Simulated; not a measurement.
Input file for the program:

Input:
```yaml
crystal:
  lattice:
    - [6.4206336529, 0.0, 0.0]
    - [0.0, 6.4206336529, 0.0]
    - [0.0, 0.0, 6.4206336529]
  atoms:
    - { symbol: Pt, position: [0.0, 0.0, 0.0] }
    - { symbol: Pt, position: [0.5, 0.0, 0.5] }
    - { symbol: Pt, position: [0.5, 0.5, 0.0] }
    - { symbol: Pt, position: [0.0, 0.5, 0.5] }
    - { symbol: Sb, position: [0.3746909128, 0.3746909128, 0.3746909128] }
    - { symbol: Sb, position: [0.1253090872, 0.6253090872, 0.8746909128] }
    - { symbol: Sb, position: [0.8746909128, 0.1253090872, 0.6253090872] }
    - { symbol: Sb, position: [0.6253090872, 0.8746909128, 0.1253090872] }
    - { symbol: Sb, position: [0.6253090872, 0.6253090872, 0.6253090872] }
    - { symbol: Sb, position: [0.8746909128, 0.3746909128, 0.1253090872] }
    - { symbol: Sb, position: [0.1253090872, 0.8746909128, 0.3746909128] }
    - { symbol: Sb, position: [0.3746909128, 0.1253090872, 0.8746909128] }
kpoints:
  mp_grid: { grid: [7, 7, 7] }
  band_path:
    path:
      - [[0.0, 0.0, 0.0], [0.0, 0.5, 0.0], [0.5, 0.5, 0.0], [0.0, 0.0, 0.0], [0.5, 0.5, 0.5], [0.0, 0.5, 0.0]]  # Γ-X-M-Γ-R-X
      - [[0.5, 0.5, 0.5], [0.5, 0.5, 0.0], [0.5, 0.0, 0.0]]  # R-M-X_1
    npoints: 16
basis: { xc_grid: 2 }
hamiltonian:
  xc: lda
  pseudopotentials: { kind: paw }
scf:
  n_extra_bands: 24
  convergence: { dr2_threshold: 0.0000000001 }
  occupations: { method: gaussian, width: 0.05 }
checkpoint: { write: metal.run }
output:
  forces: true
  stress: true
  eigenvalues: true
  cutoff_correction: 700 eV
  dos:
    e_range: [-15.0, 12.0]
    de: 0.05
    nscf_kmesh: { grid: [10, 10, 10] }
    projected: { site_lists: { cell: [Pt, Sb] } }
```

Output (shortened):

```
Pseudopotential: Pt, paw, valence charge 18
Pseudopotential: Sb, paw, valence charge 15
Functional definition: SPW92
Crystal: 12 atoms, lattice volume = 264.688 Å³
Basis set: ecut = 420 eV, 5185 PW (Γ), exchange–correlation on 90×90×90 points (8 copies of the dense FFT grid, shifted against one another)
Bands: 120, of which v1, the nominal top of the filled ones, is band 96 counted from 1 (95 counted from 0)
Symmetry: 24 space group operations
Space group: Pa-3 (ITA 205), of the structure as read, at distance tolerance 6.4e-5 Å
k-points: 24 of 343
SCF iter   1: F=—  HF=-99672.612206 eV  |F-HF|=—  |Δ(HF+E_count)|=         —  Δρ=8.42e-3  dr2=1.42e-1  ethr=1.77e-3  ⟨swp⟩=6.0  Hψ=10778  notcnv=0  defer=145
preconditioner: auto → Resta (q_TF=auto, 2.586 Å⁻¹)
SCF iter   2: F=—  HF=-99672.583529 eV  |F-HF|=—  |Δ(HF+E_count)|=   2.87e-2  Δρ=4.22e-3  dr2=3.59e-2  ethr=7.42e-5  ⟨swp⟩=1.8  Hψ=3510  notcnv=0  defer=276
preconditioner: auto → Kerker (q_TF=auto, 2.586 Å⁻¹)
SCF iter   3: F=—  HF=-99672.573736 eV  |F-HF|=—  |Δ(HF+E_count)|=   9.79e-3  Δρ=6.95e-4  dr2=1.74e-3  ethr=1.87e-5  ⟨swp⟩=2.0  Hψ=3226  notcnv=0  defer=276
SCF iter   4: F=—  HF=-99672.573100 eV  |F-HF|=—  |Δ(HF+E_count)|=   6.36e-4  Δρ=1.63e-4  dr2=8.31e-5  ethr=9.06e-7  ⟨swp⟩=2.0  Hψ=3413  notcnv=0  defer=276
SCF iter   5: F=—  HF=-99672.573079 eV  |F-HF|=—  |Δ(HF+E_count)|=   2.02e-5  Δρ=5.58e-5  dr2=1.14e-5  ethr=4.33e-8  ⟨swp⟩=3.0  Hψ=4783  notcnv=0  defer=276
SCF iter   6: F=—  HF=-99672.572939 eV  |F-HF|=—  |Δ(HF+E_count)|=   1.40e-4  Δρ=1.35e-5  dr2=8.46e-7  ethr=5.93e-9  ⟨swp⟩=2.0  Hψ=4373  notcnv=0  defer=276
SCF iter   7: F=—  HF=-99672.572939 eV  |F-HF|=—  |Δ(HF+E_count)|=   1.27e-7  Δρ=4.44e-6  dr2=5.51e-8  ethr=4.41e-10  ⟨swp⟩=2.0  Hψ=3387  notcnv=0  defer=276
SCF iter   8: F=—  HF=-99672.572939 eV  |F-HF|=—  |Δ(HF+E_count)|=   1.62e-8  Δρ=1.30e-6  dr2=5.12e-9  ethr=2.87e-11  ⟨swp⟩=2.0  Hψ=4362  notcnv=0  defer=276
SCF iter  10: F=-99672.572939 eV  HF=-99672.572939 eV  |F-HF|=1.46e-11  |Δ(HF+E_count)|=  5.82e-11  Δρ=6.86e-8  dr2=1.02e-11  ethr=1.00e-12  ⟨swp⟩=11.5  Hψ=14007  notcnv=0
SCF 1 converged in 10 iterations: F = -99672.572939 eV  dr2 = 1.02e-11
NSCF: frozen V_eff on 114 k-points
NSCF: frozen V_eff on 76 k-points
SCF converged after 10 iterations
Free energy (F): -99672.572939 eV
Harris-Foulkes:  -99672.572939 eV  (|F-HF|=1.46e-11)
Internal energy: -99672.571492 eV  (E = F + TS)
E sigma→0 (E₀):  -99672.572216 eV
Entropy (-TS):   -0.001447 eV (-0.121 meV/atom)
Estimated correction to a cutoff of 700 eV: -0.023451 eV
Fermi energy:    14.463191 eV
--- Per-component energies (eV) ---
  E_band       = -2004.580935
  E_kinetic    = 4238.926021
  E_local      = -19561.694726  (includes V_loc(G=0)·N_el)
  E_nonlocal   = 3764.349560
  E_hartree    = 8362.245253
  E_xc         = -2155.860241
  E_vxc        = -2004.900653  (∫ρ·V_xc dr)
  E_paw        = -72136.544965  (= ΣΔE_a)
  E_vpaw       = -5165.752488  (= ΣTr[D̂ρ^β])
  E_aug_tail   = 0.000689  (compensation charges beyond the density's cutoff)
  E_ewald      = -22190.319150
  E_core_change = 6.326066  (= ΣΔE_core)
  E_smearing   = -0.001447  (= −TS)
  E_closure    = 0.000000  (closes the sum)
  Σ components = -99672.572939   (vs F -99672.572939, Δ=0.00e0)
  [band-id]    e_kinetic+e_local+e_nonlocal+2·e_hartree+e_vxc+e_vpaw+e_augmentation_tail = -2004.581091   (vs E_band -2004.580935, Δ=-1.56e-4)
--- Forces (eV/Å), atoms counted from 1 ---
  atom   1  Pt     0.00000000     0.00000000     0.00000000
  atom   2  Pt     0.00000000     0.00000000     0.00000000
  atom   3  Pt     0.00000000     0.00000000     0.00000000
  atom   4  Pt     0.00000000     0.00000000     0.00000000
  atom   5  Sb     0.00045564     0.00045564     0.00045564
  atom   6  Sb    -0.00045564    -0.00045564     0.00045564
  atom   7  Sb     0.00045564    -0.00045564    -0.00045564
  atom   8  Sb    -0.00045564     0.00045564    -0.00045564
  atom   9  Sb    -0.00045564    -0.00045564    -0.00045564
  atom  10  Sb     0.00045564     0.00045564    -0.00045564
  atom  11  Sb    -0.00045564     0.00045564     0.00045564
  atom  12  Sb     0.00045564    -0.00045564     0.00045564
  max |Σ_I F_I| component: 5.26e-18 eV/Å
--- Stress (GPa, compression-positive) ---
       -0.001844       0.000000       0.000000
        0.000000      -0.001844       0.000000
        0.000000       0.000000      -0.001844
  P = ⅓ Tr σ = -0.0018 GPa (-0.018 kbar)
--- Band table (eV; the first three rows and the last of 24) ---
  k-point 0: bands = ["-84.7091", "-84.7091", "-84.7091", "-84.7091", "-38.8818", "-38.8818", "-38.8818", "-38.8812", "-38.8812", "-38.8812", "-38.8812", "-38.8812", "-38.7428", "-38.7426", "-38.7426", "-38.7426", "-14.6276", "-14.6276", "-14.6276", …
  k-point 1: bands = ["-84.7091", "-84.7091", "-84.7091", "-84.7091", "-38.8818", "-38.8818", "-38.8817", "-38.8813", "-38.8812", "-38.8812", "-38.8812", "-38.8812", "-38.7428", "-38.7426", "-38.7426", "-38.7426", "-14.6275", "-14.6274", "-14.6268", …
  k-point 2: bands = ["-84.7091", "-84.7091", "-84.7091", "-84.7091", "-38.8817", "-38.8817", "-38.8817", "-38.8813", "-38.8812", "-38.8812", "-38.8812", "-38.8812", "-38.7427", "-38.7426", "-38.7426", "-38.7426", "-14.6271", "-14.6269", "-14.6248", …
  k-point 23: bands = ["-84.7091", "-84.7091", "-84.7091", "-84.7091", "-38.8817", "-38.8817", "-38.8817", "-38.8816", "-38.8812", "-38.8812", "-38.8812", "-38.8812", "-38.7426", "-38.7426", "-38.7426", "-38.7426", "-14.6213", "-14.6213", "-14.6213", …
```

Cost: about 7 core-minutes (a rough figure) on shared cores.

The cell was relaxed with LDA under the symmetry of its start; of distortions, only those at the zone centre were tested. The run is not spin-polarised. The measured gap is 0.11 eV (0 K or low temperature; as given in Y. Saeed, N. Singh, D. Parker et al., Journal of Applied Physics (2013), arXiv:1402.4256), which this level misses. Scalar-relativistic: spin–orbit coupling is off unless named, which matters more the heavier the elements.

Potentials: the later of the program's two PAW sets.

The program is a plane-wave DFT code.
